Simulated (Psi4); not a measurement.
**r2SCAN/cc-pVTZ run of HF (hydrogen fluoride)**

What is the energy change on altering one bond length of HF (hydrogen fluoride) at r2SCAN/cc-pVTZ? 

The calculation is run with Psi4 1.11.

1 further run of the same task is left out (set aside as unsound or not needed).

**The experiment to reproduce.**

NIST CCCBDB quotes, for the gas: dipole moment 1.82 D.

The runs below are set against these values where they give the same quantity.

**1. Starting point**

HF: 2 atoms, total charge 0, spin state singlet. SMILES: `F`. The coordinates come from a PBE0-D4/def2-TZVP relaxation.

Bond lengths: F1–H2 0.920 Å.

**2. Energy and gradient at r2SCAN/cc-pVTZ**

Contents of fh.xyz:

```xyz
2
FH
F     -0.390000     0.144600    -0.196400
H      0.390000    -0.144600     0.196400
```

Contents of fh.py:

```python
import psi4

psi4.set_memory('1600 MB')
psi4.set_num_threads(1)
psi4.core.set_output_file('run.log', False)

with open('fh.xyz') as f:
    atoms = ''.join(f.readlines()[2:])
geom = psi4.geometry('0 1\n' + atoms + 'symmetry c1')

psi4.set_options({
    'reference': 'rks',
    'puream': True,
    'e_convergence': 1e-09,
    'd_convergence': 1e-08,
    'scf_type': 'pk',
    'dft_radial_points': 99,
    'dft_spherical_points': 590,
})

E, wfn = psi4.gradient("r2scan/cc-pVTZ", molecule=geom, return_wfn=True)
psi4.oeprop(wfn, "DIPOLE", "QUADRUPOLE", "LOWDIN_CHARGES")
print('gradient / Eh bohr^-1')
print(E.np.round(6))
print(f'energy = {wfn.energy():.10f} Eh')
```

Command:

```
$ python fh.py
```

run.log:

```text
[...]
  Running in c1 symmetry.
[...]
  Nuclear repulsion =    5.176952311050555
[...]
  Multiplicity = 1
[...]
  Nalpha       = 5
  Nbeta        = 5
[...]
    Number of basis functions: 44
[...]
   @RKS iter   1:  -100.38365752209364   -1.76311e-01   1.00032e-02 ADIIS/DIIS
[...]
   @RKS iter   8:  -100.43857106519044   -2.04636e-12   3.38465e-09 DIIS
[...]
    Orbital Energies [Eh]
    ---------------------
    Doubly Occupied:
       1A    -24.468311     2A     -1.149736     3A     -0.499813
       4A     -0.356952     5A     -0.356952
[...]
  @RKS Final Energy:  -100.43857106519044
   => Energetics <=
    Nuclear Repulsion Energy =              5.1769523110505551
    One-Electron Energy =                -150.6007293927306421
    Two-Electron Energy =                  55.7870433220606827
    DFT Exchange-Correlation Energy =     -10.8018373055710342
    Empirical Dispersion Energy =           0.0000000000000000
    VV10 Nonlocal Energy =                  0.0000000000000000
    Total Energy =                       -100.4385710651904446
[...]
  -Total Gradient:
     Atom            X                  Y                   Z
    ------   -----------------  -----------------  -----------------
       1        0.000000000000     0.000000000000     0.001538062088
       2       -0.000000000000     0.000000000000    -0.001437925785
[...]
 Multipole Moments:
 ------------------------------------------------------------------------------------
     Multipole            Electronic (a.u.)      Nuclear  (a.u.)        Total (a.u.)
 ------------------------------------------------------------------------------------
 L = 1.  Multiply by 2.5417464519 to convert [e a0] to [Debye]
 Dipole X            :         -0.0000000           -0.0000000           -0.0000000
 Dipole Y            :         -0.0000000            0.0000000           -0.0000000
 Dipole Z            :         -0.1478818            0.8627082            0.7148264
 Magnitude           :                                                    0.7148264
 L = 2.  Multiply by 1.3450342976 to convert [e a0^2] to [Debye ang]
 Quadrupole XX       :         -4.1583436            0.0000000           -4.1583436
 Quadrupole XY       :         -0.0000000           -0.0000000           -0.0000000
[...]
```

On the terminal:

```text
gradient / Eh bohr^-1
[[ 0.        0.        0.001538]
 [-0.        0.       -0.001438]]
energy = -100.4385710652 Eh
```

It took 5.1 s on 1 thread of Intel Xeon 6975P-C (Granite Rapids), shared host; peak memory 0.59 GiB.

**3. The distorted shape, same level**

Contents of job.json:

```json
{
 "schema_name": "qcschema_input",
 "schema_version": 1,
 "molecule": {
  "schema_name": "qcschema_molecule",
  "schema_version": 2,
  "symbols": ["F", "H"],
  "geometry": [-0.95816295, 0.35525717, -0.48252078, 0.73699319, -0.2732544, 0.37114221],
  "molecular_charge": 0,
  "molecular_multiplicity": 1,
  "fix_symmetry": "c1"
 },
 "driver": "gradient",
 "model": {
  "method": "r2scan",
  "basis": "cc-pVTZ"
 },
 "keywords": {
  "reference": "rks",
  "puream": true,
  "e_convergence": 1e-09,
  "d_convergence": 1e-08,
  "scf_type": "pk",
  "dft_radial_points": 99,
  "dft_spherical_points": 590,
  "scf_properties": ["WIBERG_LOWDIN_INDICES", "MAYER_INDICES", "QUADRUPOLE"]
 }
}
```

Command:

```
$ psi4 --qcschema job.json -n 1 --memory 1600MB
```

stdout:

```text
[...]
  Running in c1 symmetry.
[...]
  Nuclear repulsion =    4.501507338399884
[...]
  Multiplicity = 1
[...]
  Nalpha       = 5
  Nbeta        = 5
[...]
    Number of basis functions: 44
[...]
   @RKS iter   1:  -100.36685158261268   -2.12396e-01   9.74700e-03 DIIS/ADIIS
[...]
   @RKS iter   8:  -100.42368383390236   -1.40545e-11   6.00261e-09 DIIS
[...]
    Orbital Energies [Eh]
    ---------------------
    Doubly Occupied:
       1A    -24.469849     2A     -1.113179     3A     -0.472489
       4A     -0.345440     5A     -0.345440
[...]
  @RKS Final Energy:  -100.42368383390236
   => Energetics <=
    Nuclear Repulsion Energy =              4.5015073383998843
    One-Electron Energy =                -149.4294604091470262
    Two-Electron Energy =                  55.2437578956247535
    DFT Exchange-Correlation Energy =     -10.7394886587799636
    Empirical Dispersion Energy =           0.0000000000000000
    VV10 Nonlocal Energy =                  0.0000000000000000
    Total Energy =                       -100.4236838339023592
[...]
 Multipole Moments:
 ------------------------------------------------------------------------------------
     Multipole            Electronic (a.u.)      Nuclear  (a.u.)        Total (a.u.)
 ------------------------------------------------------------------------------------
 L = 1.  Multiply by 2.5417464519 to convert [e a0] to [Debye]
 Dipole X            :         -0.0000000            0.0000000           -0.0000000
 Dipole Y            :          0.0000000            0.0000000            0.0000000
 Dipole Z            :         -0.2001985            0.9921564            0.7919579
 Magnitude           :                                                    0.7919579
 L = 2.  Multiply by 1.3450342976 to convert [e a0^2] to [Debye ang]
 Quadrupole XX       :         -4.2494229            0.0000000           -4.2494229
 Quadrupole XY       :         -0.0000000            0.0000000           -0.0000000
[...]
  -Total Gradient:
     Atom            X                  Y                   Z
    ------   -----------------  -----------------  -----------------
       1        0.000000000000    -0.000000000000    -0.098144460338
       2       -0.000000000000    -0.000000000000     0.098246214841
[...]
```

The result, in JSON:

```text
{
 "driver": "gradient",
 "model": {
  "method": "r2scan",
  "basis": "cc-pVTZ"
 },
 "success": true,
 "return_result": [1.1938197541757376e-13, -2.838784960288e-14, -0.09814446033775837, -5.254703090070278e-16, -1.944324307996216e-16, 0.09824621484097978],
 "properties": {
  "calcinfo_nbasis": 44,
  "calcinfo_nmo": 44,
  "calcinfo_nalpha": 5,
  "calcinfo_nbeta": 5,
  "calcinfo_natom": 2,
  "nuclear_repulsion_energy": 4.501507338399884,
  "return_energy": -100.42368383390236,
  "return_gradient": [1.1938197541757376e-13, -2.838784960288e-14, -0.09814446033775837, -5.254703090070278e-16, -1.944324307996216e-16, 0.09824621484097978],
  "scf_one_electron_energy": -149.42946040914703,
  "scf_two_electron_energy": 55.24375789562475,
  "scf_xc_energy": -10.739488658779964,
  "scf_dipole_moment": [-2.29198335207352e-15, 1.846355783078505e-15, 0.7919579210068188],
  "scf_total_energy": -100.42368383390236,
  "scf_total_gradient": [1.1938197541757376e-13, -2.838784960288e-14, -0.09814446033775837, -5.254703090070278e-16, -1.944324307996216e-16, 0.09824621484097978],
  "scf_iterations": 8
 }
}
```

It took 4.8 s on 1 thread of Intel Xeon 6975P-C (Granite Rapids), shared host; peak memory 0.59 GiB.

**4. Outcome**

At r2SCAN/cc-pVTZ:

| quantity | value |
| --- | --- |
| first shape: total energy | -100.43857 Eh |
| first shape: dipole moment | 1.82 D |
| first shape: HOMO energy | -9.71 eV |
| first shape: LUMO energy | 1.24 eV |
| first shape: HOMO–LUMO gap | 10.96 eV |
| first shape: largest force on an atom | 0.079 eV/Å |
| distorted shape: total energy | -100.42368 Eh |
| distorted shape: dipole moment | 2.01 D |
| distorted shape: HOMO energy | -9.40 eV |
| distorted shape: LUMO energy | -0.16 eV |
| distorted shape: HOMO–LUMO gap | 9.24 eV |
| distorted shape: largest force on an atom | 5.052 eV/Å |
| energy change with the F1–H2 bond stretched from 0.920 to 1.058 Å | 0.405 eV |

With the F1–H2 bond stretched from 0.920 to 1.058 Å the energy rises by 0.41 eV (9.3 kcal/mol). The first shape isn't relaxed at this level, so the change isn't measured from a minimum. The measured dipole moment is 1.82 D (NIST CCCBDB); the computed value is within 0.01 D.
